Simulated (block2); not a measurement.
# MgH (SMILES [MgH]) at DMRG/STO-3G

What is the energy change on altering one bond length of MgH at DMRG/STO-3G? Input form: a Python script.

The calculation is run with block2 0.5.4.

6 further runs of the same task are left out: 6 set aside as unsound or not needed.

### 1 Starting point

MgH has 2 atoms, charge 0, and is taken as a doublet. As SMILES, `[MgH]`. The coordinates come from a PBE0-D4/def2-TZVP relaxation.

Bond lengths: Mg1–H2 1.743 Å.

### 2 The energy at DMRG/STO-3G

dmrg.py

```python
import numpy as np
from pyscf import cc, dft, gto, mcscf, mp, scf
from pyblock2._pyscf.ao2mo import integrals as itg
from pyblock2.driver.core import DMRGDriver, SymmetryTypes

geom = """
Mg
H 1 1.743321
"""
mol = gto.M(
    atom=geom,
    basis="sto-3g",
    spin=1,
    verbose=4,
    max_memory=2000,
)
print("nao: %d" % (mol.nao))
mf = scf.ROHF(mol)
mf.conv_tol = 1e-10
mf.max_cycle = 200
mf.kernel()
if not mf.converged:
    mf = mf.newton().run(mf.mo_coeff, mf.mo_occ)
print("E(SCF): %.10f" % (mf.e_tot))
# single-reference ladder for comparison
ref = scf.UHF(mol).run(mf.make_rdm1(), conv_tol=1e-10)
pt = mp.MP2(ref, frozen=1).run()
mycc = cc.CCSD(ref, frozen=1)
mycc.max_cycle = 150
mycc.kernel()
print("MP2 total energy: %.10f" % (pt.e_tot))
if mycc.converged:
    print("CCSD total energy: %.10f" % (mycc.e_tot))
    print("CCSD(T) total energy: %.10f" % (mycc.e_tot + mycc.ccsd_t()))
# a few density functionals on the same geometry and basis
ks = dft.UKS(mol, xc="hse06").set(conv_tol=1e-9, verbose=3).run(mf.make_rdm1())
if ks.converged:
    print("E(HSE06): %.8f" % (ks.e_tot))
ks = dft.UKS(mol, xc="pbe0").set(conv_tol=1e-9, verbose=3).run(mf.make_rdm1())
if ks.converged:
    print("E(PBE0): %.8f" % (ks.e_tot))
ks = dft.UKS(mol, xc="bhandhlyp").set(conv_tol=1e-9, verbose=3).run(mf.make_rdm1())
if ks.converged:
    print(f"E(BHLYP): {ks.e_tot:.8f}")
ks = dft.UKS(mol, xc="lda,vwn5").set(conv_tol=1e-9, verbose=3).run(mf.make_rdm1())
if ks.converged:
    print("E(SVWN5): %.8f" % (ks.e_tot))
# CCSD natural orbitals
occ_no, mo = mcscf.addons.make_natural_orbitals(cc.CCSD(mf.to_uhf(), frozen=1).run())
mf.mo_coeff = mo
ncas, n_elec, spin, ecore, h1e, g2e, orb_sym = itg.get_rhf_integrals(mf, ncore=1, ncas=9, pg_symm=False, g2e_symm=1)
driver = DMRGDriver(scratch="./tmp", symm_type=SymmetryTypes.SU2, stack_mem=1500 << 20, n_threads=1)
# order the orbitals along the chain
idx = driver.orbital_reordering(h1e, g2e, method="fiedler")
print("orbital order:", idx.tolist())
h1e = h1e[np.ix_(idx, idx)]
g2e = g2e[np.ix_(idx, idx, idx, idx)]
orb_sym = np.array(orb_sym)[idx]
driver.initialize_system(n_sites=ncas, n_elec=n_elec, spin=spin, orb_sym=orb_sym)
mpo = driver.get_qc_mpo(h1e=h1e, g2e=g2e, ecore=ecore, iprint=1)
occs = np.array([1.8] * 5 + [1.0] * 1 + [0.2] * 3)[idx]
ket = driver.get_random_mps(tag="GS", bond_dim=75, nroots=1, occs=occs)
bond_dims = [75] * 4 + [100] * 4
noises = [0.0001] * 4 + [1e-05] * 4 + [0]
thrds = [1e-09] * 8
e = driver.dmrg(mpo, ket, n_sweeps=14, tol=1e-06, bond_dims=bond_dims, noises=noises, thrds=thrds, iprint=1)
ms, dws, es = driver.get_dmrg_results()
print("DW: %.3e" % (dws[-1]))
print(f"E(final): {e:.10f}")
dm1 = driver.get_1pdm(ket)
print("NOONs:", np.round(np.linalg.eigvalsh(dm1)[::-1], 5).tolist())
c_act = mf.mo_coeff[:, 1:10][:, idx]
dm_ao = c_act @ dm1 @ c_act.T + 2 * mf.mo_coeff[:, :1] @ mf.mo_coeff[:, :1].T
print("dipole / D:", np.round(scf.hf.dip_moment(mol, dm_ao, verbose=0), 4).tolist())
print("largest bipartite entropy: %.4f" % (max(driver.get_bipartite_entanglement(ket))))
# exact diagonalisation in the same space
ci = mcscf.CASCI(mf, 9, (6, 5))
ci.fix_spin_(ss=0.75)
ci.fcisolver.conv_tol = 1e-10
ci.fcisolver.max_cycle = 200
ci.kernel()
print("FCI energy: %.10f" % (ci.e_tot))
```

Launch:

```sh
$ python dmrg.py
```

Log:

```text
[INPUT] verbose = 4
[INPUT] num. atoms = 2
[INPUT] num. electrons = 13
[INPUT] charge = 0
[INPUT] spin (= nelec alpha-beta = 2S) = 1
[INPUT] symmetry False subgroup None
[INPUT] Mole.unit = angstrom
[INPUT] Symbol           X                Y                Z      unit          X                Y                Z       unit  Magmom
[INPUT]  1 Mg     0.000000000000   0.000000000000   0.000000000000 AA    0.000000000000   0.000000000000   0.000000000000 Bohr   0.0
[INPUT]  2 H      1.743321000000   0.000000000000   0.000000000000 AA    3.294399237203   0.000000000000   0.000000000000 Bohr   0.0

nuclear repulsion = 3.64254576812876
number of shells = 6
number of NR pGTOs = 30
number of NR cGTOs = 10
basis = sto-3g
ecp = {}
CPU time:         0.37
nao: 10

******** <class 'pyscf.scf.rohf.ROHF'> ********
method = ROHF
initial guess = minao
damping factor = 0
level_shift factor = 0
DIIS = <class 'pyscf.scf.diis.CDIIS'>
diis_start_cycle = 1
diis_space = 8
diis_damp = 0
SCF conv_tol = 1e-10
SCF conv_tol_grad = None
SCF max_cycles = 200
direct_scf = True
direct_scf_tol = 1e-13
chkfile to save SCF result = tmppaygpovx
max_memory 2000 MB (current use 110 MB)
num. doubly occ = 6  num. singly occ = 1
Set gradient conv threshold to 1e-05
init E= -197.284171207303
[... the frontier-level lines of each cycle are left out ...]
cycle= 1 E= -197.545103256264  delta_E= -0.261  |g|= 0.0869  |ddm|= 1.17
cycle= 2 E= -197.556888889475  delta_E= -0.0118  |g|= 0.0323  |ddm|= 0.284
cycle= 3 E= -197.56056112905  delta_E= -0.00367  |g|= 0.0175  |ddm|= 0.148
cycle= 4 E= -197.561444796082  delta_E= -0.000884  |g|= 0.00183  |ddm|= 0.104
cycle= 5 E= -197.561451278716  delta_E= -6.48e-06  |g|= 0.000298  |ddm|= 0.0104
cycle= 6 E= -197.561451352527  delta_E= -7.38e-08  |g|= 5.14e-05  |ddm|= 0.00113
cycle= 7 E= -197.561451361702  delta_E= -9.18e-09  |g|= 1.06e-05  |ddm|= 0.00041
cycle= 8 E= -197.561451362035  delta_E= -3.33e-10  |g|= 3.25e-07  |ddm|= 6.62e-05
cycle= 9 E= -197.561451362035  delta_E= -1.99e-13  |g|= 4.72e-08  |ddm|= 1.88e-06
Extra cycle  E= -197.561451362035  delta_E= 5.68e-14  |g|= 1.95e-08  |ddm|= 1.89e-07
converged SCF energy = -197.561451362035
E(SCF): -197.5614513620

******** <class 'pyscf.scf.uhf.UHF'> ********
method = UHF
initial guess = minao
damping factor = 0
level_shift factor = 0
DIIS = <class 'pyscf.scf.diis.CDIIS'>
diis_start_cycle = 1
diis_space = 8
diis_damp = 0
SCF conv_tol = 1e-10
SCF conv_tol_grad = None
SCF max_cycles = 50
direct_scf = True
direct_scf_tol = 1e-13
chkfile to save SCF result = tmpjlq97dk4
max_memory 2000 MB (current use 116 MB)
number electrons alpha = 7  beta = 6
Set gradient conv threshold to 1e-05
init E= -197.561451362035
cycle= 1 E= -197.562865472471  delta_E= -0.00141  |g|= 0.0176  |ddm|= 0.0579
cycle= 2 E= -197.563407893328  delta_E= -0.000542  |g|= 0.0115  |ddm|= 0.0367
cycle= 3 E= -197.563882513726  delta_E= -0.000475  |g|= 0.00347  |ddm|= 0.0639
cycle= 4 E= -197.56394020702  delta_E= -5.77e-05  |g|= 0.000383  |ddm|= 0.0293
cycle= 5 E= -197.563940669146  delta_E= -4.62e-07  |g|= 4.9e-05  |ddm|= 0.00299
cycle= 6 E= -197.563940673056  delta_E= -3.91e-09  |g|= 8.1e-06  |ddm|= 0.000216
cycle= 7 E= -197.56394067311  delta_E= -5.38e-11  |g|= 1.46e-06  |ddm|= 1.91e-05
Extra cycle  E= -197.563940673113  delta_E= -2.42e-12  |g|= 6.42e-07  |ddm|= 3.03e-06
converged SCF energy = -197.563940673113  <S^2> = 0.76340463  2S+1 = 2.01336

******** <class 'pyscf.mp.ump2.UMP2'> ********
nocc = (np.int64(6), np.int64(5)), nmo = (9, 9)
frozen orbitals 1
max_memory 2000 MB (current use 125 MB)
E(UMP2) = -197.592960468942  E_corr = -0.029019795829416
E(SCS-UMP2) = -197.594300833645  E_corr = -0.0303601605325405
E_corr(same-spin) = -0.00515030130318309
E_corr(oppo-spin) = -0.0238694945262329

******** <class 'pyscf.cc.uccsd.UCCSD'> ********
CC2 = 0
CCSD nocc = (np.int64(6), np.int64(5)), nmo = (9, 9)
frozen orbitals 1
max_cycle = 150
direct = 0
conv_tol = 1e-07
conv_tol_normt = 1e-06
diis_space = 6
diis_start_cycle = 0
diis_start_energy_diff = 1e+09
max_memory 2000 MB (current use 125 MB)
Init t2, MP2 energy = -0.029019797288368
Init E_corr(UCCSD) = -0.0290197972888794
cycle = 1  E_corr(UCCSD) = -0.0330821077204979  dE = -0.00406231043  norm(t1,t2) = 0.0404599
cycle = 2  E_corr(UCCSD) = -0.0354096391992879  dE = -0.00232753148  norm(t1,t2) = 0.0220572
cycle = 3  E_corr(UCCSD) = -0.0375727542277218  dE = -0.00216311503  norm(t1,t2) = 0.0131391
cycle = 4  E_corr(UCCSD) = -0.0376594517905698  dE = -8.66975628e-05  norm(t1,t2) = 0.0037312
cycle = 5  E_corr(UCCSD) = -0.037647180576004  dE = 1.22712146e-05  norm(t1,t2) = 0.00118109
cycle = 6  E_corr(UCCSD) = -0.0376763281561415  dE = -2.91475801e-05  norm(t1,t2) = 0.000340337
cycle = 7  E_corr(UCCSD) = -0.0376691965222939  dE = 7.13163385e-06  norm(t1,t2) = 8.71807e-05
cycle = 8  E_corr(UCCSD) = -0.0376703003525006  dE = -1.10383021e-06  norm(t1,t2) = 1.92063e-05
cycle = 9  E_corr(UCCSD) = -0.0376701599778788  dE = 1.40374622e-07  norm(t1,t2) = 4.18771e-06
cycle = 10  E_corr(UCCSD) = -0.0376700597356839  dE = 1.00242195e-07  norm(t1,t2) = 8.71714e-07
cycle = 11  E_corr(UCCSD) = -0.0376700495302633  dE = 1.02054206e-08  norm(t1,t2) = 7.65273e-08
UCCSD converged
E(UCCSD) = -197.6016107226429  E_corr = -0.03767004953026325
MP2 total energy: -197.5929604689
CCSD total energy: -197.6016107226
UCCSD(T) correction = -0.00108546303861438
CCSD(T) total energy: -197.6026961857
radial grids:
    Treutler-Ahlrichs [JCP 102, 346 (1995); DOI:10.1063/1.469408] (M4) radial grids

becke partition: Becke, JCP 88, 2547 (1988); DOI:10.1063/1.454033
pruning grids: <function nwchem_prune at 0x7ed47c193b00>
grids dens level: 3
symmetrized grids: False
atomic radii adjust function: <function treutler_atomic_radii_adjust at 0x7ed47c1c40e0>
tot grids = 28392
converged SCF energy = -197.929416340799  <S^2> = 0.75405744  2S+1 = 2.0040533
E(HSE06): -197.92941634
radial grids:
    Treutler-Ahlrichs [JCP 102, 346 (1995); DOI:10.1063/1.469408] (M4) radial grids

becke partition: Becke, JCP 88, 2547 (1988); DOI:10.1063/1.454033
pruning grids: <function nwchem_prune at 0x7ed47c193b00>
grids dens level: 3
symmetrized grids: False
atomic radii adjust function: <function treutler_atomic_radii_adjust at 0x7ed47c1c40e0>
tot grids = 28392
converged SCF energy = -197.915821681815  <S^2> = 0.75421762  2S+1 = 2.0042132
E(PBE0): -197.91582168
radial grids:
    Treutler-Ahlrichs [JCP 102, 346 (1995); DOI:10.1063/1.469408] (M4) radial grids

becke partition: Becke, JCP 88, 2547 (1988); DOI:10.1063/1.454033
pruning grids: <function nwchem_prune at 0x7ed47c193b00>
grids dens level: 3
symmetrized grids: False
atomic radii adjust function: <function treutler_atomic_radii_adjust at 0x7ed47c1c40e0>
tot grids = 28392
converged SCF energy = -198.024457250468  <S^2> = 0.75758671  2S+1 = 2.0075724
E(BHLYP): -198.02445725
radial grids:
    Treutler-Ahlrichs [JCP 102, 346 (1995); DOI:10.1063/1.469408] (M4) radial grids

becke partition: Becke, JCP 88, 2547 (1988); DOI:10.1063/1.454033
pruning grids: <function nwchem_prune at 0x7ed47c193b00>
grids dens level: 3
symmetrized grids: False
atomic radii adjust function: <function treutler_atomic_radii_adjust at 0x7ed47c1c40e0>
tot grids = 28392
converged SCF energy = -197.035231629926  <S^2> = 0.75143097  2S+1 = 2.0014305
E(SVWN5): -197.03523163

******** <class 'pyscf.cc.uccsd.UCCSD'> ********
CC2 = 0
CCSD nocc = (np.int64(6), np.int64(5)), nmo = (9, 9)
frozen orbitals 1
max_cycle = 50
direct = 0
conv_tol = 1e-07
conv_tol_normt = 1e-06
diis_space = 6
diis_start_cycle = 0
diis_start_energy_diff = 1e+09
max_memory 2000 MB (current use 139 MB)
Init t2, MP2 energy = -0.0291072161484756
Init E_corr(UCCSD) = -0.0300481213428514
cycle = 1  E_corr(UCCSD) = -0.0343589092956032  dE = -0.00431078795  norm(t1,t2) = 0.0439229
cycle = 2  E_corr(UCCSD) = -0.0368815274706763  dE = -0.00252261818  norm(t1,t2) = 0.0271407
cycle = 3  E_corr(UCCSD) = -0.0398954980641305  dE = -0.00301397059  norm(t1,t2) = 0.0180914
cycle = 4  E_corr(UCCSD) = -0.0399365663360131  dE = -4.10682719e-05  norm(t1,t2) = 0.00477593
cycle = 5  E_corr(UCCSD) = -0.0399407197929525  dE = -4.15345694e-06  norm(t1,t2) = 0.00114338
cycle = 6  E_corr(UCCSD) = -0.0399806890863499  dE = -3.99692934e-05  norm(t1,t2) = 0.000232919
cycle = 7  E_corr(UCCSD) = -0.0399770898939122  dE = 3.59919244e-06  norm(t1,t2) = 4.45207e-05
cycle = 8  E_corr(UCCSD) = -0.0399787029465986  dE = -1.61305269e-06  norm(t1,t2) = 1.43105e-05
cycle = 9  E_corr(UCCSD) = -0.0399787834482442  dE = -8.05016456e-08  norm(t1,t2) = 3.90171e-06
cycle = 10  E_corr(UCCSD) = -0.0399787333227759  dE = 5.01254683e-08  norm(t1,t2) = 9.47419e-07
UCCSD converged
E(UCCSD) = -197.6014300953581  E_corr = -0.03997873332277594
cycle = 1  norm(lambda1,lambda2) = 0.00933529
cycle = 2  norm(lambda1,lambda2) = 0.00361465
cycle = 3  norm(lambda1,lambda2) = 0.0017736
cycle = 4  norm(lambda1,lambda2) = 0.000391745
cycle = 5  norm(lambda1,lambda2) = 0.000136108
cycle = 6  norm(lambda1,lambda2) = 3.78752e-05
cycle = 7  norm(lambda1,lambda2) = 1.03437e-05
cycle = 8  norm(lambda1,lambda2) = 2.26093e-06
cycle = 9  norm(lambda1,lambda2) = 2.10747e-07
orbital order: [4, 6, 5, 8, 7, 1, 0, 2, 3]
integral symmetrize error =  0.0
integral cutoff error =  1.7801494168663185e-20
mpo terms =       4073

Build MPO | Nsites =     9 | Nterms =       4073 | Algorithm = FastBIP | Cutoff = 1.00e-20
 Site =     0 /     9 .. Mmpo =    14 DW = 0.00e+00 NNZ =       14 SPT = 0.0000 Tmvc = 0.000 T = 0.001
 Site =     1 /     9 .. Mmpo =    40 DW = 0.00e+00 NNZ =      149 SPT = 0.7339 Tmvc = 0.000 T = 0.001
 Site =     2 /     9 .. Mmpo =    62 DW = 0.00e+00 NNZ =      293 SPT = 0.8819 Tmvc = 0.000 T = 0.001
 Site =     3 /     9 .. Mmpo =    92 DW = 0.00e+00 NNZ =      487 SPT = 0.9146 Tmvc = 0.000 T = 0.001
 Site =     4 /     9 .. Mmpo =    92 DW = 0.00e+00 NNZ =     1849 SPT = 0.7815 Tmvc = 0.000 T = 0.002
 Site =     5 /     9 .. Mmpo =    62 DW = 0.00e+00 NNZ =      480 SPT = 0.9158 Tmvc = 0.000 T = 0.001
 Site =     6 /     9 .. Mmpo =    40 DW = 0.00e+00 NNZ =      296 SPT = 0.8806 Tmvc = 0.000 T = 0.000
 Site =     7 /     9 .. Mmpo =    14 DW = 0.00e+00 NNZ =      145 SPT = 0.7411 Tmvc = 0.000 T = 0.000
 Site =     8 /     9 .. Mmpo =     1 DW = 0.00e+00 NNZ =       14 SPT = 0.0000 Tmvc = 0.000 T = 0.000
Ttotal =      0.007 Tmvc-total = 0.002 MPO bond dimension =    92 MaxDW = 0.00e+00
NNZ =         3727 SIZE =        25980 SPT = 0.8565

Rank =     0 Ttotal =      0.008 MPO method = FastBipartite bond dimension =      92 NNZ =         3727 SIZE =        25980 SPT = 0.8565

Sweep =    0 | Direction =  forward | Bond dimension =   75 | Noise =  1.00e-04 | Dav threshold =  1.00e-09
Time elapsed =      0.089 | E =    -197.5995798858 | DW = 1.35479e-09

Sweep =    1 | Direction = backward | Bond dimension =   75 | Noise =  1.00e-04 | Dav threshold =  1.00e-09
Time elapsed =      0.221 | E =    -197.6028017650 | DE = -3.22e-03 | DW = 5.05296e-08

Sweep =    2 | Direction =  forward | Bond dimension =   75 | Noise =  1.00e-04 | Dav threshold =  1.00e-09
Time elapsed =      0.364 | E =    -197.6028034603 | DE = -1.70e-06 | DW = 1.76178e-07

Sweep =    3 | Direction = backward | Bond dimension =   75 | Noise =  1.00e-04 | Dav threshold =  1.00e-09
Time elapsed =      0.524 | E =    -197.6028046127 | DE = -1.15e-06 | DW = 5.11715e-08

Sweep =    4 | Direction =  forward | Bond dimension =  100 | Noise =  1.00e-05 | Dav threshold =  1.00e-09
Time elapsed =      0.683 | E =    -197.6028049326 | DE = -3.20e-07 | DW = 1.08836e-08

Sweep =    5 | Direction = backward | Bond dimension =  100 | Noise =  1.00e-05 | Dav threshold =  1.00e-09
Time elapsed =      0.904 | E =    -197.6028050910 | DE = -1.58e-07 | DW = 3.26738e-09

Sweep =    6 | Direction =  forward | Bond dimension =  100 | Noise =  1.00e-05 | Dav threshold =  1.00e-09
Time elapsed =      1.091 | E =    -197.6028050910 | DE = -5.22e-11 | DW = 1.30971e-08

Sweep =    7 | Direction = backward | Bond dimension =  100 | Noise =  1.00e-05 | Dav threshold =  1.00e-09
Time elapsed =      1.264 | E =    -197.6028050933 | DE = -2.24e-09 | DW = 3.26053e-09

Sweep =    8 | Direction =  forward | Bond dimension =  100 | Noise =  0.00e+00 | Dav threshold =  1.00e-07
Time elapsed =      1.426 | E =    -197.6028050931 | DE = 1.75e-10 | DW = 1.59350e-10

DW: 1.593e-10
E(final): -197.6028050931
NOONs: [1.99967, 1.99813, 1.99747, 1.99747, 1.96053, 0.99622, 0.02892, 0.01079, 0.01079]
dipole / D: [-2.7133, 0.0, -0.0]
largest bipartite entropy: 0.1574

******** <class 'pyscf.mcscf.casci.CASCI'> ********
CAS (6e+5e, 9o), ncore = 1, nvir = 0
natorb = False
canonicalization = True
sorting_mo_energy = False
max_memory 2000 MB (current use 298 MB)
******** <class 'pyscf.fci.addons.SpinPenaltyFCISolver'> ********
max. cycles = 200
conv_tol = 1e-10
davidson only = True
linear dependence = 1e-12
level shift = 0.001
max iter space = 12
max_memory 2000 MB
nroots = 1
pspace_size = 400
spin = None
Density matrix diagonal elements [1.99966526 1.99813051 1.99747257 1.99747257 1.96051321 0.99623193
 0.02893085 0.01079156 0.01079156]
CASCI converged
CASCI E = -197.602805094995  E(CI) = -65.5157110745882  S^2 = 0.7500000
FCI energy: -197.6028050950
```

It took 4.5 s on 1 thread of Intel Xeon 6975P-C (Granite Rapids), shared host; peak memory 0.28 GiB.

[end of part 1 of 2]
